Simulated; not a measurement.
Question: Nb (bcc (W type), Im-3m) is relaxed with LDA (plane waves, PAW). What lattice parameters of the conventional cell result?

Answer: a = 3.248 Å.

Measured, for comparison: a (Å) 3.294 [static lattice; 0 K; as given in Daniel Mejia-Rodriguez, S. B. Trickey, Physical review. B. (2018), arXiv:1807.09216] against 3.248. The calculation is for a static lattice.

The cell was relaxed with LDA under the symmetry of its start. The run is not spin-polarised.

Potentials: the earlier of the program's two PAW sets. The files were generated under PBE; for other functionals the program regenerates the frozen cores, and for LDA and PBEsol the local potential too.
